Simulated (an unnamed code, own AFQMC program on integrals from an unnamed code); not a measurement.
**B2H (doublet): quantum Monte Carlo beside coupled cluster at angle B2–B1–H3 = 118.8°, 6-31G**

How near does AFQMC come to the top of the ladder for B2H (doublet)?

The runs use the unnamed code, Gaussian basis, and an in-house AFQMC program on its integrals; all values are calculated; 6-31G, frozen cores.

Plan: Full CI; PBE (unrestricted); r2SCAN (unrestricted); PBE0 (unrestricted); B3LYP (unrestricted); wB97M-V (unrestricted); B2PLYP (unrestricted); CCSD(T) on ROHF; Full CI; Full CI (quartet); CCSDT(Q) on ROHF; CCSDTQ on ROHF; Phaseless AFQMC, CISD trial on ROHF; Phaseless AFQMC, single-determinant trial on ROHF; Phaseless AFQMC, first-order trial on ROHF; CCSD(T) on UHF; Full CI; CCSDT(Q) on UHF; CCSDTQ on UHF; Phaseless AFQMC, CISD trial on UHF; Phaseless AFQMC, single-determinant trial on UHF; Free-projection AFQMC, CISD trial on UHF; Phaseless AFQMC, first-order trial on UHF; Phaseless AFQMC, first-order trial on UHF.

9 further runs of the same task are left out: 9 that didn't finish.

## (1) The system

The geometry derives from a PBE0/def2-TZVP stationary point (not a proven minimum). One angle is set to the value named; bond lengths are kept.

3 atoms, charge 0, spin multiplicity 2.

Atoms are counted from 1 here; the program's logs count them from 0.

Bond lengths: B1–B2 1.523 Å, B1–H3 1.177 Å. Angles: B2–B1–H3 118.8°.

## (2) Full CI

in.yaml reads:

```yaml
crystal:
  periodic: [false, false, false]
  atoms:
    - {symbol: B, position_ang: [-0.396996, 0.000000, 0.581002]}
    - {symbol: B, position_ang: [0.378128, 0.000000, -0.729660]}
    - {symbol: H, position_ang: [0.202372, 0.000000, 1.594478]}
basis:
  gaussian: {orbitals: 6-31G}
magnetization: {spin_polarized: false, initial_magnetization: 1}
correlation: {method: fci, electrons: outside_noble_gas}
```

Command:

```
dft run in.yaml --threads 1 --pin off --events-out ev --progress --plain --max-ram 16896MiB --backend cuda --devices 0, --max-vram 18GiB
```

Standard output, cut to the lines that bear on the results:

```text
Functional definition: HF
  name "HF"
  cite "Fock, Z. Phys. 61, 126 (1930) doi:10.1007/BF01340294"
  parent pbe
[...]
452 factors; integrals over basis functions are off by at most 8.4e-8 eV
[...]
mean field -1351.85105686 eV, -49.6796100220 hartree, gradient 2.5e-6 eV, S^2 0.750000; 18 other end points of the search recorded, 0 dependent functions left out
[...]
determinant -1351.85105686 eV, -49.6796100220 hartree, with singles and doubles -1355.08598021 eV, -49.7984912626 hartree
determinant -1351.73939597 eV, -49.6755065599 hartree, with singles and doubles -1354.85662948 eV, -49.7900627787 hartree
[...]
determinant -1351.70454331 eV, -49.6742257483 hartree, with singles and doubles -1355.40841968 eV, -49.8103406943 hartree
unrestricted determinant -1353.29540425 eV, -49.7326888096 hartree, S^2 1.7126
2 core orbitals not correlated: weight in the atoms' cores, before any rotation towards them, 1.000 or more for the frozen orbitals, at most 0.000 for the correlated occupied ones
reference -1351.85105686 eV, -49.6796100220 hartree; 4, 3 occupied and 14, 15 virtual orbitals, 452 factors
state -1355.73094464 eV, -49.8221932682 hartree
2 core orbitals not correlated: weight in the atoms' cores, before any rotation towards them, 1.000 or more for the frozen orbitals, at most 0.000 for the correlated occupied ones
state -1355.73038992 eV, -49.8221728823 hartree
Total energy: -1355.73094464 eV, -49.8221932682 hartree
```

Run time: 40 s. Hardware: 1 × NVIDIA H100 80GB HBM3 with 1 thread of AMD EPYC 7R13 (Zen 3), shared host; peak host memory 1.4 GiB.

From the report: 1,247,040 determinants, symmetry A''.

## (3) PBE (unrestricted)

Edit in.yaml of step 2 so:

```diff
@@ -8,3 +8,4 @@
   gaussian: {orbitals: 6-31G}
-magnetization: {spin_polarized: false, initial_magnetization: 1}
-correlation: {method: fci, electrons: outside_noble_gas}
+magnetization: {spin_polarized: true, initial_magnetization: 1}
+hamiltonian: {xc: {name: PBE}}
+output: {orbitals: {seedname: orbitals}}
```

Command:

```
dft run in.yaml --threads 1 --pin off --events-out ev --progress --plain --max-ram 5632MiB --backend cpu
```

Standard output, cut to the lines that bear on the results:

```text
Functional definition: PBE
  name "PBE"
  cite "Perdew, Burke & Ernzerhof, Phys. Rev. Lett. 77, 3865 (1996) doi:10.1103/PhysRevLett.77.3865"
  parent pbe
[...]
284 factors; integrals over basis functions are off by at most 2.5e-4 eV
[...]
mean field -1359.43021428 eV, -49.9581389199 hartree, gradient 7.6e-6 eV, S^2 1.553042; 15 other end points of the search recorded, 0 dependent functions left out
reference -1359.43024062 eV, -49.9581398877 hartree; 6, 5 occupied and 14, 15 virtual orbitals, 284 factors
Total energy: -1359.43024062 eV, -49.9581398877 hartree
```

Wall time 1.5 s (1 thread of AMD EPYC 7R13 (Zen 3), shared host); peak memory 1.4 GiB.

From the report: ⟨S²⟩ of the determinant 1.553 (pure doublet: 0.75). The determinant is far from a pure spin state, so its energy mixes those of several spin states (harmless only where they are near-degenerate, as at dissociation).

## (4) r2SCAN (unrestricted)

Edit in.yaml of step 3 so:

```diff
@@ -9,3 +9,2 @@
 magnetization: {spin_polarized: true, initial_magnetization: 1}
-hamiltonian: {xc: {name: PBE}}
-output: {orbitals: {seedname: orbitals}}
+hamiltonian: {xc: {name: r2SCAN}}
```

Same command.

Standard output, cut to the lines that bear on the results:

```text
Functional definition: r2SCAN
  name "r2SCAN"
  cite "Furness, Kaplan, Ning, Perdew & Sun, J. Phys. Chem. Lett. 11, 8208 (2020) doi:10.1021/acs.jpclett.0c02405"
  cite "Furness, Kaplan, Ning, Perdew & Sun, J. Phys. Chem. Lett. 11, 9248 (2020) doi:10.1021/acs.jpclett.0c03077"
  parent r2scan
[...]
284 factors; integrals over basis functions are off by at most 2.5e-4 eV
[...]
mean field -1360.96992820 eV, -50.0147223626 hartree, gradient 1.4e-5 eV, S^2 1.628087; 8 other end points of the search recorded, 0 dependent functions left out
reference -1360.96993496 eV, -50.0147226114 hartree; 6, 5 occupied and 14, 15 virtual orbitals, 284 factors
Total energy: -1360.96993496 eV, -50.0147226114 hartree
```

Run time: 2 s. Hardware: 1 thread of AMD EPYC 7R13 (Zen 3), shared host; peak memory 1.4 GiB.

From the report: ⟨S²⟩ of the determinant 1.628 (pure doublet: 0.75). The determinant is far from a pure spin state, so its energy mixes those of several spin states (harmless only where they are near-degenerate, as at dissociation).

## (5) PBE0 (unrestricted)

Edit in.yaml of step 4 so:

```diff
@@ -9,2 +9,3 @@
 magnetization: {spin_polarized: true, initial_magnetization: 1}
-hamiltonian: {xc: {name: r2SCAN}}
+hamiltonian: {xc: {name: PBE0}}
+output: {orbitals: {seedname: orbitals}}
```

Launched as before.

Standard output, cut to the lines that bear on the results:

```text
Functional definition: PBE0
  name "PBE0"
  cite "Adamo & Barone, J. Chem. Phys. 110, 6158 (1999) doi:10.1063/1.478522"
  cite "Perdew, Burke & Ernzerhof, Phys. Rev. Lett. 77, 3865 (1996) doi:10.1103/PhysRevLett.77.3865"
  parent pbe
[...]
284 factors; integrals over basis functions are off by at most 2.5e-4 eV
[...]
mean field -1359.73621958 eV, -49.9693844073 hartree, gradient 1.4e-5 eV, S^2 1.615039; 8 other end points of the search recorded, 0 dependent functions left out
reference -1359.73623911 eV, -49.9693851249 hartree; 6, 5 occupied and 14, 15 virtual orbitals, 284 factors
Total energy: -1359.73623911 eV, -49.9693851249 hartree
```

Wall time 1.1 s (1 thread of AMD EPYC 7R13 (Zen 3), shared host); peak memory 1.4 GiB.

From the report: ⟨S²⟩ of the determinant 1.615 (pure doublet: 0.75). The determinant is far from a pure spin state, so its energy mixes those of several spin states (harmless only where they are near-degenerate, as at dissociation).

## (6) B3LYP (unrestricted)

Edit in.yaml of step 5 so:

```diff
@@ -9,3 +9,2 @@
 magnetization: {spin_polarized: true, initial_magnetization: 1}
-hamiltonian: {xc: {name: PBE0}}
-output: {orbitals: {seedname: orbitals}}
+hamiltonian: {xc: {name: B3LYP}}
```

Launched as before.

Standard output, cut to the lines that bear on the results:

```text
Functional definition: B3LYP
  name "B3LYP"
  cite "Stephens, Devlin, Chabalowski & Frisch, J. Phys. Chem. 98, 11623 (1994) doi:10.1021/j100096a001"
  cite "Becke, Phys. Rev. A 38, 3098 (1988) doi:10.1103/PhysRevA.38.3098"
  cite "Lee, Yang & Parr, Phys. Rev. B 37, 785 (1988) doi:10.1103/PhysRevB.37.785"
  cite "Vosko, Wilk & Nusair, Can. J. Phys. 58, 1200 (1980) doi:10.1139/p80-159"
[...]
284 factors; integrals over basis functions are off by at most 2.5e-4 eV
[...]
mean field -1361.98576634 eV, -50.0520537260 hartree, gradient 6.4e-6 eV, S^2 1.577260; 10 other end points of the search recorded, 0 dependent functions left out
reference -1361.98594861 eV, -50.0520604241 hartree; 6, 5 occupied and 14, 15 virtual orbitals, 284 factors
Total energy: -1361.98594861 eV, -50.0520604241 hartree
```

Wall time 1.1 s (1 thread of AMD EPYC 7R13 (Zen 3), shared host); peak memory 1.4 GiB.

From the report: ⟨S²⟩ of the determinant 1.577 (pure doublet: 0.75). The determinant is far from a pure spin state, so its energy mixes those of several spin states (harmless only where they are near-degenerate, as at dissociation).

## (7) wB97M-V (unrestricted)

Edit in.yaml of step 6 so:

```diff
@@ -9,2 +9,3 @@
 magnetization: {spin_polarized: true, initial_magnetization: 1}
-hamiltonian: {xc: {name: B3LYP}}
+hamiltonian: {xc: {name: wB97M-V}}
+output: {orbitals: {seedname: orbitals}}
```

Same command.

Standard output, cut to the lines that bear on the results:

```text
Functional definition: wB97M-V
  name "wB97M-V"
  cite "Mardirossian & Head-Gordon, J. Chem. Phys. 144, 214110 (2016) doi:10.1063/1.4952647"
  cite "Becke, J. Chem. Phys. 107, 8554 (1997) doi:10.1063/1.475007"
  cite "Vydrov & Van Voorhis, J. Chem. Phys. 133, 244103 (2010) doi:10.1063/1.3521275"
  # Of w^i u^j: cxij and so on, Table III.
[...]
  gx(w, u) = 1 - cx + cx01*u + cx10*w
[...]
284 factors; integrals over basis functions are off by at most 2.5e-4 eV
91 factors; integrals over basis functions are off by at most 5.0e-6 eV
[...]
mean field -1360.67788712 eV, -50.0039900511 hartree, gradient 2.5e-5 eV, S^2 1.527624; 10 other end points of the search recorded, 0 dependent functions left out
reference -1360.67791149 eV, -50.0039909466 hartree; 6, 5 occupied and 14, 15 virtual orbitals, 284 factors
Total energy: -1360.67791149 eV, -50.0039909466 hartree
```

Wall time 3.3 s (1 thread of AMD EPYC 7R13 (Zen 3), shared host); peak memory 1.4 GiB.

From the report: ⟨S²⟩ of the determinant 1.528 (pure doublet: 0.75). The determinant is far from a pure spin state, so its energy mixes those of several spin states (harmless only where they are near-degenerate, as at dissociation).

## (8) B2PLYP (unrestricted)

Edit in.yaml of step 7 so:

```diff
@@ -9,3 +9,3 @@
 magnetization: {spin_polarized: true, initial_magnetization: 1}
-hamiltonian: {xc: {name: wB97M-V}}
-output: {orbitals: {seedname: orbitals}}
+hamiltonian: {xc: {name: B2PLYP}}
+correlation: {electrons: outside_noble_gas}
```

Launched as before.

Standard output, cut to the lines that bear on the results:

```text
Functional definition: B2PLYP
  name "B2PLYP"
  cite "Grimme, J. Chem. Phys. 124, 034108 (2006) doi:10.1063/1.2148954"
  cite "Becke, Phys. Rev. A 38, 3098 (1988) doi:10.1103/PhysRevA.38.3098"
  cite "Lee, Yang & Parr, Phys. Rev. B 37, 785 (1988) doi:10.1103/PhysRevB.37.785"
[...]
284 factors; integrals over basis functions are off by at most 2.5e-4 eV
[...]
mean field -1358.92361709 eV, -49.9395218164 hartree, gradient 7.3e-6 eV, S^2 1.653714; 9 other end points of the search recorded, 0 dependent functions left out
2 core orbitals not correlated: weight in the atoms' cores, before any rotation towards them, 1.000 or more for the frozen orbitals, at most 0.000 for the correlated occupied ones
reference -1358.92373068 eV, -49.9395259909 hartree; 4, 3 occupied and 14, 15 virtual orbitals, 284 factors
second order -2.38843365 eV of doubles, -0.00000000 eV of singles
Total energy: -1359.56860776 eV, -49.9632247867 hartree
```

Run time: 1.3 s. Hardware: 1 thread of AMD EPYC 7R13 (Zen 3), shared host; peak memory 1.4 GiB.

From the report: ⟨S²⟩ of the determinant 1.654 (pure doublet: 0.75). The determinant is far from a pure spin state, so its energy mixes those of several spin states (harmless only where they are near-degenerate, as at dissociation).

## (9) CCSD(T) on ROHF

Edit in.yaml of step 8 so:

```diff
@@ -8,4 +8,3 @@
   gaussian: {orbitals: 6-31G}
-magnetization: {spin_polarized: true, initial_magnetization: 1}
-hamiltonian: {xc: {name: B2PLYP}}
-correlation: {electrons: outside_noble_gas}
+magnetization: {spin_polarized: false, initial_magnetization: 1}
+correlation: {method: ccsd_t, electrons: outside_noble_gas, hamiltonian_folder: ham}
```

Command:

```
dft run in.yaml --threads 1 --pin off --events-out ev --progress --plain --max-ram 16896MiB --backend cuda --devices 0, --max-vram 18GiB
```

Standard output, cut to the lines that bear on the results:

```text
Functional definition: HF
  name "HF"
  cite "Fock, Z. Phys. 61, 126 (1930) doi:10.1007/BF01340294"
  parent pbe
[...]
284 factors; integrals over basis functions are off by at most 2.5e-4 eV
[...]
mean field -1351.85104577 eV, -49.6796096146 hartree, gradient 2.5e-6 eV, S^2 0.750000; 22 other end points of the search recorded, 0 dependent functions left out
[...]
reference -1351.70452966 eV, -49.6742252468 hartree; 4, 3 occupied and 14, 15 virtual orbitals, 284 factors
second order -2.52211356 eV of doubles, -0.01770726 eV of singles
cycle   1  -3.70389884 eV  change    1.4e-6 eV  update   4.6e-6
[...]
cycle   3  -3.70389205 eV  change    1.6e-6 eV  update   2.2e-6
perturbative correction -0.27963066 eV, -0.0102762374 hartree
Total energy: -1355.68805238 eV, -49.8206170066 hartree
```

Run time: 33 s. Hardware: 1 × NVIDIA H100 80GB HBM3 with 1 thread of AMD EPYC 7R13 (Zen 3), shared host; peak host memory 1.4 GiB.

From the report: correlation -3.9835 eV; T1 0.100; largest double amplitude 0.31.

This run also writes the integrals to the folder ham.

## (10) Full CI

in.yaml reads:

```yaml
hamiltonian:
  integrals:
    folder: ../ham
correlation: {method: fci}
```

The command is unchanged.

Standard output:

```text
Functional definition: HF
  name "HF"
  cite "Fock, Z. Phys. 61, 126 (1930) doi:10.1007/BF01340294"
  parent pbe
  exchange = exact_x
  correlation = 0
reference -1351.70452966 eV, -49.6742252468 hartree; 4, 3 occupied and 14, 15 virtual orbitals, 284 factors
state -1356.16729835 eV, -49.8382289710 hartree
Total energy: -1356.16729835 eV, -49.8382289710 hartree
```

Wall time 16 s (1 × NVIDIA H100 80GB HBM3 with 1 thread of AMD EPYC 7R13 (Zen 3), shared host); peak host memory 1.4 GiB.

From the report: 1,247,040 determinants.

## (11) Full CI (quartet)

in.yaml reads:

```yaml
crystal:
  periodic: [false, false, false]
  atoms:
    - {symbol: B, position_ang: [-0.396996, 0.000000, 0.581002]}
    - {symbol: B, position_ang: [0.378128, 0.000000, -0.729660]}
    - {symbol: H, position_ang: [0.202372, 0.000000, 1.594478]}
basis:
  gaussian: {orbitals: 6-31G}
magnetization: {spin_polarized: false, initial_magnetization: 3}
correlation: {method: fci, electrons: outside_noble_gas}
```

Same command.

Standard output, cut to the lines that bear on the results:

```text
Functional definition: HF
  name "HF"
  cite "Fock, Z. Phys. 61, 126 (1930) doi:10.1007/BF01340294"
  parent pbe
[...]
453 factors; integrals over basis functions are off by at most 8.4e-8 eV
[...]
mean field -1353.65903659 eV, -49.7460520516 hartree, gradient 9.5e-7 eV, S^2 3.750000; 0 other end points of the search recorded, 0 dependent functions left out
[...]
2 core orbitals not correlated: weight in the atoms' cores, before any rotation towards them, 1.000 or more for the frozen orbitals, at most 0.000 for the correlated occupied ones
reference -1353.65903659 eV, -49.7460520516 hartree; 5, 2 occupied and 13, 16 virtual orbitals, 453 factors
state -1356.16884131 eV, -49.8382856738 hartree
Total energy: -1356.16884131 eV, -49.8382856738 hartree
```

Run time: 10 s. Hardware: 1 × NVIDIA H100 80GB HBM3 with 1 thread of AMD EPYC 7R13 (Zen 3), shared host; peak host memory 1.4 GiB.

From the report: 658,896 determinants, symmetry A''.

## (12) CCSDT(Q) on ROHF

Edit in.yaml of step 11 so:

```diff
@@ -8,3 +8,3 @@
   gaussian: {orbitals: 6-31G}
-magnetization: {spin_polarized: false, initial_magnetization: 3}
-correlation: {method: fci, electrons: outside_noble_gas}
+magnetization: {spin_polarized: false, initial_magnetization: 1}
+correlation: {method: ccsdt_q, electrons: outside_noble_gas}
```

Launched as before.

Standard output, cut to the lines that bear on the results:

```text
Functional definition: HF
  name "HF"
  cite "Fock, Z. Phys. 61, 126 (1930) doi:10.1007/BF01340294"
  parent pbe
[...]
452 factors; integrals over basis functions are off by at most 8.4e-8 eV
[...]
mean field -1351.85105686 eV, -49.6796100220 hartree, gradient 2.5e-6 eV, S^2 0.750000; 22 other end points of the search recorded, 0 dependent functions left out
[...]
reference -1351.70454331 eV, -49.6742257483 hartree; 4, 3 occupied and 14, 15 virtual orbitals, 452 factors
second order -2.52214227 eV of doubles, -0.01770673 eV of singles
cycle   1  -3.05631231 eV  change   -5.2e-1 eV  update   1.3e-1
[...]
cycle  40  -4.00509448 eV  change   -8.2e-9 eV  update   3.1e-7
perturbative correction -0.01921120 eV, -0.0007059985 hartree
Total energy: -1355.72884899 eV, -49.8221162543 hartree
```

Wall time 43 s (1 × NVIDIA H100 80GB HBM3 with 1 thread of AMD EPYC 7R13 (Zen 3), shared host); peak host memory 1.4 GiB.

From the report: correlation -4.0243 eV; T1 0.105; largest double amplitude 0.40.

## (13) CCSDTQ on ROHF

Edit in.yaml of step 12 so:

```diff
@@ -9,2 +9,2 @@
 magnetization: {spin_polarized: false, initial_magnetization: 1}
-correlation: {method: ccsdt_q, electrons: outside_noble_gas}
+correlation: {method: ccsdtq, electrons: outside_noble_gas}
```

The command is unchanged.

Standard output, cut to the lines that bear on the results:

```text
Functional definition: HF
  name "HF"
  cite "Fock, Z. Phys. 61, 126 (1930) doi:10.1007/BF01340294"
  parent pbe
[...]
452 factors; integrals over basis functions are off by at most 8.4e-8 eV
[...]
mean field -1351.85105686 eV, -49.6796100220 hartree, gradient 2.5e-6 eV, S^2 0.750000; 22 other end points of the search recorded, 0 dependent functions left out
[...]
2 core orbitals not correlated: weight in the atoms' cores, before any rotation towards them, 1.000 or more for the frozen orbitals, at most 0.000 for the correlated occupied ones
reference -1351.70454331 eV, -49.6742257483 hartree; 4, 3 occupied and 14, 15 virtual orbitals, 452 factors
second order -2.52214227 eV of doubles, -0.01770673 eV of singles
cycle   1  -3.05631346 eV  change   -5.2e-1 eV  update   1.3e-1
[...]
cycle  10  -4.02478560 eV  change   -4.3e-7 eV  update   4.3e-7
Total energy: -1355.72932891 eV, -49.8221338910 hartree
```

Run time: 48 s. Hardware: 1 × NVIDIA H100 80GB HBM3 with 1 thread of AMD EPYC 7R13 (Zen 3), shared host; peak host memory 1.4 GiB.

From the report: correlation -4.0248 eV; T1 0.104; largest double amplitude 0.41.

## (14) Phaseless AFQMC, CISD trial on ROHF

It reads the integrals that the CCSD(T) run on this determinant wrote.

Command:

```
afqmc ham --method phaseless --trial cisd --walkers 4000 --populations 20 --least-time 60 --time-step 0.005 --steps-per-block 50 --equilibration-blocks 28 --max-blocks 4000 --target-error 0.00016 --factor-cut 1e-05 --start spin_pure --seed 8640 --release-times 0.24,0.51,0.99,1.62,2.4 --release-step 0.03 --release-every 3 --taylor-order 6
```

Standard output:

```text
orbitals 18  electrons 4 3  factors 118 of 284
reference energy -49.67422525 Eh
CCSD correlation -0.13611535 Eh in 23 cycles, weight of the determinant in the CISD state 0.7408
energy of the start -49.810331 Eh
 block  time / (1/Eh)  mean weight  energy / Eh
     1     0.250  1.0000  -49.809564
     2     0.500  0.9999  -49.810123
     3     0.750  0.9999  -49.811135
     4     1.000  0.9999  -49.812084
     5     1.250  1.0001  -49.812757
     6     1.500  0.9999  -49.813424
     7     1.750  1.0000  -49.814205
     8     2.000  0.9999  -49.814824
     9     2.250  1.0000  -49.815974
    10     2.500  0.9999  -49.816452
    11     2.750  0.9999  -49.816455
    13     3.250  0.9999  -49.816756
    15     3.750  0.9999  -49.816722
    17     4.250  1.0001  -49.817798
    19     4.750  0.9997  -49.817522
    21     5.250  1.0000  -49.817710
    23     5.750  0.9999  -49.817440
    25     6.250  1.0001  -49.817536
    27     6.750  0.9999  -49.817761
    29     7.250  1.0001  -49.818136
    31     7.750  0.9999  -49.818001
    33     8.250  0.9997  -49.818141
    35     8.750  0.9999  -49.819144
    37     9.250  1.0000  -49.819026
    39     9.750  0.9999  -49.818569
    41    10.250  0.9999  -49.818556
    43    10.750  0.9999  -49.819225
    45    11.250  1.0001  -49.819291
    47    11.750  1.0002  -49.818933
    49    12.250  0.9999  -49.817892
    51    12.750  0.9998  -49.818303
    53    13.250  1.0001  -49.818431
    55    13.750  0.9998  -49.818059
    57    14.250  0.9998  -49.818317
    59    14.750  0.9999  -49.815299
    61    15.250  0.9997  -49.818534
    63    15.750  0.9998  -49.818677
    65    16.250  1.0001  -49.818385
    67    16.750  1.0003  -49.819110
    69    17.250  0.9996  -49.820038
    71    17.750  0.9996  -49.819185
    73    18.250  1.0000  -49.818734
    75    18.750  0.9996  -49.818565
    77    19.250  0.9998  -49.818980
    79    19.750  0.9997  -49.818157
    81    20.250  1.0000  -49.819694
    83    20.750  1.0003  -49.819597
    85    21.250  1.0001  -49.819675
    87    21.750  0.9999  -49.819320
    89    22.250  1.0001  -49.819000
    91    22.750  1.0000  -49.818827
    93    23.250  0.9999  -49.819486
    95    23.750  1.0002  -49.818150
    97    24.250  1.0000  -49.818585
    99    24.750  1.0003  -49.818692
   101    25.250  1.0000  -49.819090
   103    25.750  0.9999  -49.818081
   105    26.250  1.0000  -49.818058
   107    26.750  1.0003  -49.819262
   109    27.250  1.0004  -49.819480
   111    27.750  1.0001  -49.819275
   113    28.250  1.0000  -49.818401
   115    28.750  1.0000  -49.819337
   117    29.250  1.0000  -49.818920
error from the spread of 20 populations
released: time / (1/Eh)  energy / Eh  error  mean overlap
  0.24  -49.819026  0.000163  1.0005
  0.51  -49.819220  0.000116  1.0002
  0.99  -49.819660  0.000111  1.0011
  1.62  -49.820072  0.000110  1.0035
  2.40  -49.820216  0.000205  1.0038
energy -49.818724 +/- 0.000158 Eh
```

Energy -1355.6365 ± 0.0043 eV. Caveats: constraint bias not in the error.

[end of part 1 of 3]
